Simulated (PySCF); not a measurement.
# C4H9NO: geometry, NMR shifts, spin-spin couplings, electronic excitations and core binding energies

Wanted: the NMR shifts, spin-spin couplings, electronic excitations and core binding energies of C4H9NO (`CCCC(N)=O`), by calculation.

Computed with PySCF 2.14.0, with density-fitted response routines of our own, on a single molecule in the gas phase. Atoms count from 0, in the outputs and in this text.

## (1) Starting geometry

15 atoms, charge 0, multiplicity 1; geometry from: MMFF94s.

Bonds of the start (Å): C0–C1 1.52, C1–C2 1.53, C2–C3 1.51, C3–N4 1.36, C3–O5 1.22, C0–H6 1.09, C0–H7 1.09, C0–H8 1.09, C1–H9 1.10, C1–H10 1.10, C2–H11 1.10, C2–H12 1.10, N4–H13 1.01, N4–H14 1.01.

## (2) Optimising the geometry at PBE0-D3(BJ)/def2-SVP

What the job is given:

```
{"job": {"xc": "PBE0", "basis": "def2-SVP", "d3": "d3bj", "grid": 1, "kind": "geom"}, "charge": 0, "multiplicity": 1}
C     -2.206067    -0.395915    -0.322427
C     -0.742459    -0.434545    -0.730348
C      0.153313     0.181270     0.339771
C      1.615631     0.151392    -0.049816
N      2.451302     0.693916     0.882429
O      2.054543    -0.307906    -1.096143
H     -2.542727     0.633944    -0.166268
H     -2.829291    -0.842175    -1.103679
H     -2.370019    -0.955635     0.603948
H     -0.445284    -1.473980    -0.914093
H     -0.616582     0.102672    -1.678005
H     -0.132535     1.225087     0.515736
H      0.039975    -0.362664     1.285033
H      2.128318     1.082439     1.756691
H      3.441882     0.702101     0.677172
```

Command:

```sh
$ OMP_NUM_THREADS=1 python probes_run.py task.json out
```

This one command runs all jobs of the session in turn.

**Question.** This job is followed by: GIAO PBE0/pcSseg-1 NMR shielding, non-relativistic, gas phase; B3LYP/pcJ-1 indirect spin-spin coupling, non-relativistic, gas phase; TDDFT B3LYP/def2-SVPD, vertical, gas phase, core orbitals frozen in the response; GIAO wB97X-D/pcSseg-2 NMR shielding, non-relativistic, gas phase; delta-SCF UKS SCAN, pcX-2 on the ionised atom, pcseg-1 elsewhere, spin-free X2C. Predict these results of the whole session: point group; rotational constants (main isotopes); ¹³C shifts against TMS (PBE0/pcSseg-1); ¹H shifts against TMS (PBE0/pcSseg-1, means over atoms taken as alike); ¹⁵N shifts against NH3 (PBE0/pcSseg-1); ¹⁷O shifts against H2O (PBE0/pcSseg-1); largest coupling of the table (B3LYP/pcJ-1); lowest singlet (B3LYP/def2-SVPD); brightest single state of those computed; lowest triplet; vertical ionisation energy (ΔSCF); C1s binding energies, SCAN/pcX-2; N1s binding energies, SCAN/pcX-2; O1s binding energies, SCAN/pcX-2; range of the shift of O5.

As calculated:

| quantity | value |
| --- | --- |
| point group | C1 |
| rotational constants (main isotopes) | 8.82, 1.85, 1.57 GHz |
| ¹³C shifts against TMS (PBE0/pcSseg-1) | 171.7, 37.4, 19.6, 15.3 ppm |
| ¹H shifts against TMS (PBE0/pcSseg-1, means over atoms taken as alike) | 4.46, 4.30, 1.75, 1.52, 0.92 ppm |
| ¹⁵N shifts against NH3 (PBE0/pcSseg-1) | 112.2 ppm |
| ¹⁷O shifts against H2O (PBE0/pcSseg-1) | 425.8 ppm |
| measured, and computed on the same scale | H11 δ 2.19, 1.75; H9 δ 1.68, 1.52; H6 δ 0.99, 0.92 ppm |
| largest coupling of the table (B3LYP/pcJ-1) | ¹J(C,H) C1–H9, 134.7 Hz |
| lowest singlet (B3LYP/def2-SVPD) | 5.64 eV (220 nm), f = 0.000 |
| brightest single state of those computed | state 5, 7.43 eV, f = 0.073 |
| lowest triplet | 5.17 eV |
| vertical ionisation energy (ΔSCF) | 9.66 eV |
| C1s binding energies, SCAN/pcX-2 | C3 293.75, C2 290.89, C0 290.62, C1 290.55 eV |
| N1s binding energies, SCAN/pcX-2 | N4 405.99 eV |
| O1s binding energies, SCAN/pcX-2 | O5 536.90 eV |
| range of the shift of O5 | 415.4 to 425.8 ppm |

Relaxing lowered the energy by 0.032 eV in 6 steps; the close pair that moved most is C3–O5, from 1.224 to 1.213 Å. At PBE0/pcSseg-1: The widest tensor belongs to O5: span 753 ppm, with a paramagnetic part of -493 ppm. Against the measured ¹H shifts the unscaled results are off by 0.22 ppm on average (signed mean -0.22, 3 signals). Vibration, temperature and solvent are missing from the calculation, and it holds one conformer, so part of the miss against the measured shifts is not the functional's. In the run at B3LYP/pcJ-1, the largest coupling of the table is C1–H9 (mean over like pairs), 134.7 Hz, of which the Fermi-contact term gives 133.1 Hz. Couplings across rotatable bonds belong to this one conformer; where others are populated, the observed values are averages, and the simulated multiplets take (2 J gauche + J anti)/3 across rotating chain bonds. The lowest singlet, at 5.64 eV, is HOMO→LUMO+1 0.92 and is dark; of the 10 states computed, the strongest absorption comes from state 5 at 7.43 eV. The lowest triplet lies 0.48 eV below the lowest singlet (triplets in Tamm-Dancoff, singlets in full TDDFT). ΔSCF puts the ionisation energy at 9.66 eV, 2.51 eV above −ε(HOMO). The C1s levels kept as sound span 3.21 eV, from C1 (sp3 CH2) up to C3 (amide carbonyl carbon). Across the 2 runs the shift of O5 moves most, between 415.4 (wB97X-D/pcSseg-2) and 425.8 ppm (PBE0/pcSseg-1). Most of that comes from the computed reference, not from the atom's own shielding.

**Sources of the measured values.**

Pretsch, Buehlmann, Badertscher, Structure Determination of Organic Compounds, 4th ed. (2009) reports, for a solution: ¹H shift of H11, H12 against TMS 2.19 ppm; ¹H shift of H9, H10 against TMS 1.68 ppm; ¹H shift of H6, H7, H8 against TMS 0.99 ppm.

Timing: 6 timed runs behind this (inputs of 15 atoms) took 13 to 87 s of wall time each (median 44 s), on one thread of Arm Neoverse V1. For example: PBE0/pcSseg-1 NMR shielding, 13 s; PBE0-D3(BJ)/def2-SVP geometry optimisation, 40 s; B3LYP/pcJ-1 indirect spin-spin coupling, 40 s; wB97X-D/pcSseg-2 NMR shielding, 69 s; TDDFT B3LYP/def2-SVPD, 87 s. Each time covers all that its run computed. The hosts were shared, so the times are rough.
